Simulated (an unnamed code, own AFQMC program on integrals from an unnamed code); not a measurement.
# AlO+ (singlet): AFQMC on the coupled-cluster ladder, cc-pVDZ

Aim: compute AlO+ (singlet) with auxiliary-field quantum Monte Carlo on the same integrals as coupled cluster, and set the energies side by side.

The runs use the unnamed code, Gaussian basis, and an in-house AFQMC program on its integrals; all values are calculated; cc-pVDZ, frozen cores.

The runs, in order: PBE (unrestricted); r2SCAN (unrestricted); PBE0 (unrestricted); B3LYP (unrestricted); wB97M-V (unrestricted); B2PLYP (unrestricted); CCSD(T) on RHF; CCSDT(Q) on RHF; CCSDTQ on RHF; Phaseless AFQMC, CISD trial on RHF; Phaseless AFQMC, single-determinant trial on RHF; Phaseless AFQMC, CISD trial on RHF; UHF; CCSD(T) on UHF; CCSDT(Q) on UHF; CCSDTQ on UHF; Phaseless AFQMC, CISD trial on UHF; Phaseless AFQMC, single-determinant trial on UHF; Phaseless AFQMC, first-order trial on UHF; Phaseless AFQMC, CISD trial on UHF.

4 further runs of the same task are left out: 4 that didn't finish.

**1. What is computed**

The geometry is a PBE0/def2-TZVP stationary point (not a proven minimum) of the parent state, kept for this charge and spin.

2 atoms, charge 1, spin multiplicity 1.

Atoms are counted from 1 here; the program's logs count them from 0.

Bond lengths: Al1–O2 1.620 Å.

**2. PBE (unrestricted)**

in.yaml

```yaml
crystal:
  periodic: [false, false, false]
  atoms:
    - {symbol: Al, position_ang: [0.000000, 0.000000, 0.000000]}
    - {symbol: O, position_ang: [0.000000, 0.000000, 1.620001]}
basis:
  gaussian: {orbitals: cc-pVDZ}
total_charge: 1
magnetization: {spin_polarized: true, initial_magnetization: 0}
hamiltonian: {xc: {name: PBE}}
output: {orbitals: {seedname: orbitals}}
```

Command:

```
> dft run in.yaml --threads 1 --pin off --events-out ev --progress --plain --max-ram 1382MiB
```

What it wrote, cut to the lines that bear on the results:

```text
Functional definition: PBE
  name "PBE"
  cite "Perdew, Burke & Ernzerhof, Phys. Rev. Lett. 77, 3865 (1996) doi:10.1103/PhysRevLett.77.3865"
  parent pbe
[...]
309 factors; integrals over basis functions are off by at most 5.5e-4 eV
[...]
mean field -8626.82396764 eV, -317.0299333393 hartree, gradient 1.4e-5 eV, S^2 0.373511; 18 other end points of the search recorded, 0 dependent functions left out
reference -8626.82399998 eV, -317.0299345278 hartree; 10, 10 occupied and 22, 22 virtual orbitals, 309 factors
Total energy: -8626.82399998 eV, -317.0299345278 hartree
```

Wall time 1.4 s (1 thread of AMD EPYC 9R45, shared host).

From the report: ⟨S²⟩ of the determinant 0.374 (pure singlet: 0.00).

**3. r2SCAN (unrestricted)**

in.yaml: that of step 2 with these lines changed.

```diff
@@ -9,3 +9,2 @@
 magnetization: {spin_polarized: true, initial_magnetization: 0}
-hamiltonian: {xc: {name: PBE}}
-output: {orbitals: {seedname: orbitals}}
+hamiltonian: {xc: {name: r2SCAN}}
```

Launched as before.

What it wrote, cut to the lines that bear on the results:

```text
Functional definition: r2SCAN
  name "r2SCAN"
  cite "Furness, Kaplan, Ning, Perdew & Sun, J. Phys. Chem. Lett. 11, 8208 (2020) doi:10.1021/acs.jpclett.0c02405"
  cite "Furness, Kaplan, Ning, Perdew & Sun, J. Phys. Chem. Lett. 11, 9248 (2020) doi:10.1021/acs.jpclett.0c03077"
  parent r2scan
[...]
309 factors; integrals over basis functions are off by at most 5.5e-4 eV
[...]
mean field -8630.73562953 eV, -317.1736842626 hartree, gradient 4.5e-6 eV, S^2 0.744799; 19 other end points of the search recorded, 0 dependent functions left out
reference -8630.73564375 eV, -317.1736847851 hartree; 10, 10 occupied and 22, 22 virtual orbitals, 309 factors
Total energy: -8630.73564375 eV, -317.1736847851 hartree
```

Wall time 3.7 s (1 thread of AMD EPYC 9R45, shared host).

From the report: ⟨S²⟩ of the determinant 0.745 (pure singlet: 0.00). The determinant is far from a pure spin state, so its energy mixes those of several spin states (harmless only where they are near-degenerate, as at dissociation).

**4. PBE0 (unrestricted)**

in.yaml: that of step 3 with these lines changed.

```diff
@@ -9,2 +9,3 @@
 magnetization: {spin_polarized: true, initial_magnetization: 0}
-hamiltonian: {xc: {name: r2SCAN}}
+hamiltonian: {xc: {name: PBE0}}
+output: {orbitals: {seedname: orbitals}}
```

The command is unchanged.

What it wrote, cut to the lines that bear on the results:

```text
Functional definition: PBE0
  name "PBE0"
  cite "Adamo & Barone, J. Chem. Phys. 110, 6158 (1999) doi:10.1063/1.478522"
  cite "Perdew, Burke & Ernzerhof, Phys. Rev. Lett. 77, 3865 (1996) doi:10.1103/PhysRevLett.77.3865"
  parent pbe
[...]
309 factors; integrals over basis functions are off by at most 5.5e-4 eV
[...]
mean field -8627.07971365 eV, -317.0393318320 hartree, gradient 6.2e-6 eV, S^2 0.910312; 10 other end points of the search recorded, 0 dependent functions left out
reference -8627.07973777 eV, -317.0393327184 hartree; 10, 10 occupied and 22, 22 virtual orbitals, 309 factors
Total energy: -8627.07973777 eV, -317.0393327184 hartree
```

Wall time 1.4 s (1 thread of AMD EPYC 9R45, shared host).

From the report: ⟨S²⟩ of the determinant 0.910 (pure singlet: 0.00). The determinant is far from a pure spin state, so its energy mixes those of several spin states (harmless only where they are near-degenerate, as at dissociation).

**5. B3LYP (unrestricted)**

in.yaml: that of step 4 with these lines changed.

```diff
@@ -9,3 +9,2 @@
 magnetization: {spin_polarized: true, initial_magnetization: 0}
-hamiltonian: {xc: {name: PBE0}}
-output: {orbitals: {seedname: orbitals}}
+hamiltonian: {xc: {name: B3LYP}}
```

Same command.

What it wrote, cut to the lines that bear on the results:

```text
Functional definition: B3LYP
  name "B3LYP"
  cite "Stephens, Devlin, Chabalowski & Frisch, J. Phys. Chem. 98, 11623 (1994) doi:10.1021/j100096a001"
  cite "Becke, Phys. Rev. A 38, 3098 (1988) doi:10.1103/PhysRevA.38.3098"
  cite "Lee, Yang & Parr, Phys. Rev. B 37, 785 (1988) doi:10.1103/PhysRevB.37.785"
  cite "Vosko, Wilk & Nusair, Can. J. Phys. 58, 1200 (1980) doi:10.1139/p80-159"
[...]
309 factors; integrals over basis functions are off by at most 5.5e-4 eV
[...]
mean field -8632.92546789 eV, -317.2541593380 hartree, gradient 1.2e-5 eV, S^2 0.724964; 7 other end points of the search recorded, 0 dependent functions left out
reference -8632.92564056 eV, -317.2541656835 hartree; 10, 10 occupied and 22, 22 virtual orbitals, 309 factors
Total energy: -8632.92564056 eV, -317.2541656835 hartree
```

Wall time 1.1 s (1 thread of AMD EPYC 9R45, shared host).

From the report: ⟨S²⟩ of the determinant 0.725 (pure singlet: 0.00). The determinant is far from a pure spin state, so its energy mixes those of several spin states (harmless only where they are near-degenerate, as at dissociation).

**6. wB97M-V (unrestricted)**

in.yaml: that of step 5 with these lines changed.

```diff
@@ -9,2 +9,3 @@
 magnetization: {spin_polarized: true, initial_magnetization: 0}
-hamiltonian: {xc: {name: B3LYP}}
+hamiltonian: {xc: {name: wB97M-V}}
+output: {orbitals: {seedname: orbitals}}
```

Launched as before.

What it wrote, cut to the lines that bear on the results:

```text
Functional definition: wB97M-V
  name "wB97M-V"
  cite "Mardirossian & Head-Gordon, J. Chem. Phys. 144, 214110 (2016) doi:10.1063/1.4952647"
  cite "Becke, J. Chem. Phys. 107, 8554 (1997) doi:10.1063/1.475007"
  cite "Vydrov & Van Voorhis, J. Chem. Phys. 133, 244103 (2010) doi:10.1063/1.3521275"
  # Of w^i u^j: cxij and so on, Table III.
[...]
  gx(w, u) = 1 - cx + cx01*u + cx10*w
[...]
309 factors; integrals over basis functions are off by at most 5.5e-4 eV
91 factors; integrals over basis functions are off by at most 2.0e-5 eV
[...]
mean field -8631.52205105 eV, -317.2025847204 hartree, gradient 4.0e-6 eV, S^2 0.876417; 8 other end points of the search recorded, 0 dependent functions left out
reference -8631.52208718 eV, -317.2025860479 hartree; 10, 10 occupied and 22, 22 virtual orbitals, 309 factors
Total energy: -8631.52208718 eV, -317.2025860479 hartree
```

Wall time 5 s (1 thread of AMD EPYC 9R45, shared host).

From the report: ⟨S²⟩ of the determinant 0.876 (pure singlet: 0.00). The determinant is far from a pure spin state, so its energy mixes those of several spin states (harmless only where they are near-degenerate, as at dissociation).

**7. B2PLYP (unrestricted)**

in.yaml: that of step 6 with these lines changed.

```diff
@@ -9,3 +9,3 @@
 magnetization: {spin_polarized: true, initial_magnetization: 0}
-hamiltonian: {xc: {name: wB97M-V}}
-output: {orbitals: {seedname: orbitals}}
+hamiltonian: {xc: {name: B2PLYP}}
+correlation: {electrons: outside_noble_gas}
```

The command is unchanged.

What it wrote, cut to the lines that bear on the results:

```text
Functional definition: B2PLYP
  name "B2PLYP"
  cite "Grimme, J. Chem. Phys. 124, 034108 (2006) doi:10.1063/1.2148954"
  cite "Becke, Phys. Rev. A 38, 3098 (1988) doi:10.1103/PhysRevA.38.3098"
  cite "Lee, Yang & Parr, Phys. Rev. B 37, 785 (1988) doi:10.1103/PhysRevB.37.785"
[...]
309 factors; integrals over basis functions are off by at most 5.5e-4 eV
[...]
mean field -8626.15161624 eV, -317.0052248814 hartree, gradient 1.4e-6 eV, S^2 1.005578; 9 other end points of the search recorded, 0 dependent functions left out
6 core orbitals not correlated: weight in the atoms' cores, before any rotation towards them, 1.000 or more for the frozen orbitals, at most 0.000 for the correlated occupied ones
reference -8626.15172283 eV, -317.0052287985 hartree; 4, 4 occupied and 22, 22 virtual orbitals, 309 factors
second order -5.43029880 eV of doubles, -0.00000000 eV of singles
Total energy: -8627.61790351 eV, -317.0591099446 hartree
```

Run time: 1.6 s. Hardware: 1 thread of AMD EPYC 9R45, shared host.

From the report: ⟨S²⟩ of the determinant 1.006 (pure singlet: 0.00). The determinant is far from a pure spin state, so its energy mixes those of several spin states (harmless only where they are near-degenerate, as at dissociation).

**8. CCSD(T) on RHF**

in.yaml

```yaml
crystal:
  periodic: [false, false, false]
  atoms:
    - {symbol: Al, position_ang: [0.000000, 0.000000, 0.000000]}
    - {symbol: O, position_ang: [0.000000, 0.000000, 1.620001]}
basis:
  gaussian: {orbitals: cc-pVDZ}
total_charge: 1
magnetization: {spin_polarized: false}
correlation: {method: ccsd_t, electrons: outside_noble_gas, hamiltonian_folder: ham}
```

Same command.

What it wrote, cut to the lines that bear on the results:

```text
Functional definition: HF
  name "HF"
  cite "Fock, Z. Phys. 61, 126 (1930) doi:10.1007/BF01340294"
  parent pbe
[...]
309 factors; integrals over basis functions are off by at most 5.5e-4 eV
[...]
mean field -8608.31230232 eV, -316.3496421868 hartree, gradient 1.7e-6 eV, S^2 0.000000; 7 other end points of the search recorded, 0 dependent functions left out; unrestricted orbitals would lower it
[...]
reference -8608.31230232 eV, -316.3496421868 hartree; 4, 4 occupied and 22, 22 virtual orbitals, 309 factors
second order -7.19596579 eV of doubles, -0.00000000 eV of singles
cycle   1  -6.47679426 eV  change    4.9e-1 eV  update   1.5e-1
[...]
cycle  13  -7.18319631 eV  change   -2.3e-6 eV  update   3.6e-6
perturbative correction -0.40804276 eV, -0.0149952948 hartree
WARN: these amplitudes may be one of several solutions (largest doubles amplitude 0.26, level shift 0.88 eV)
Total energy: -8615.90354139 eV, -316.6286150770 hartree
```

Wall time 0.54 s (1 thread of AMD EPYC 9R45, shared host).

From the report: correlation -7.5912 eV; T1 0.051; largest double amplitude 0.26. The report flags that the cluster equations may have other roots.

This run also writes the integrals to the folder ham.

**9. CCSDT(Q) on RHF**

in.yaml: that of step 8 with these lines changed.

```diff
@@ -9,2 +9,2 @@
 magnetization: {spin_polarized: false}
-correlation: {method: ccsd_t, electrons: outside_noble_gas, hamiltonian_folder: ham}
+correlation: {method: ccsdt_q, electrons: outside_noble_gas}
```

Launched as before.

What it wrote, cut to the lines that bear on the results:

```text
Functional definition: HF
  name "HF"
  cite "Fock, Z. Phys. 61, 126 (1930) doi:10.1007/BF01340294"
  parent pbe
[...]
542 factors; integrals over basis functions are off by at most 1.1e-7 eV
[...]
mean field -8608.31242856 eV, -316.3496468258 hartree, gradient 1.6e-6 eV, S^2 0.000000; 7 other end points of the search recorded, 0 dependent functions left out; unrestricted orbitals would lower it
[...]
reference -8608.31242856 eV, -316.3496468258 hartree; 4, 4 occupied and 22, 22 virtual orbitals, 542 factors
second order -7.19599737 eV of doubles, -0.00000000 eV of singles
cycle   1  -6.47680112 eV  change    4.9e-1 eV  update   1.7e-1
[...]
cycle  22  -7.61633648 eV  change    1.2e-8 eV  update   1.6e-7
perturbative correction -0.09105957 eV, -0.0033463776 hartree
WARN: these amplitudes may be one of several solutions (largest doubles amplitude 0.30, level shift 0.88 eV)
Total energy: -8616.01982461 eV, -316.6328884066 hartree
```

It took 0.99 s on 1 thread of AMD EPYC 9R45, shared host.

From the report: correlation -7.7074 eV; T1 0.051; largest double amplitude 0.30. The report flags that the cluster equations may have other roots.

**10. CCSDTQ on RHF**

in.yaml: that of step 9 with these lines changed.

```diff
@@ -9,2 +9,2 @@
 magnetization: {spin_polarized: false}
-correlation: {method: ccsdt_q, electrons: outside_noble_gas}
+correlation: {method: ccsdtq, electrons: outside_noble_gas}
```

Launched as before.

What it wrote, cut to the lines that bear on the results:

```text
Functional definition: HF
  name "HF"
  cite "Fock, Z. Phys. 61, 126 (1930) doi:10.1007/BF01340294"
  parent pbe
[...]
542 factors; integrals over basis functions are off by at most 1.1e-7 eV
[...]
mean field -8608.31242856 eV, -316.3496468258 hartree, gradient 1.6e-6 eV, S^2 0.000000; 7 other end points of the search recorded, 0 dependent functions left out; unrestricted orbitals would lower it
[...]
reference -8608.31242856 eV, -316.3496468258 hartree; 4, 4 occupied and 22, 22 virtual orbitals, 542 factors
second order -7.19599737 eV of doubles, -0.00000000 eV of singles
cycle   1  -6.47680112 eV  change    4.9e-1 eV  update   1.7e-1
[...]
cycle  23  -7.67077783 eV  change   -1.1e-7 eV  update   6.1e-7
WARN: these amplitudes may be one of several solutions (largest doubles amplitude 0.30, level shift 0.88 eV)
Total energy: -8615.98320639 eV, -316.6315427115 hartree
```

Wall time 13 s (1 thread of AMD EPYC 9R45, shared host); peak memory 0.28 GiB.

From the report: correlation -7.6708 eV; T1 0.050; largest double amplitude 0.30. The report flags that the cluster equations may have other roots.

(Part 1 of 3 ends here.)
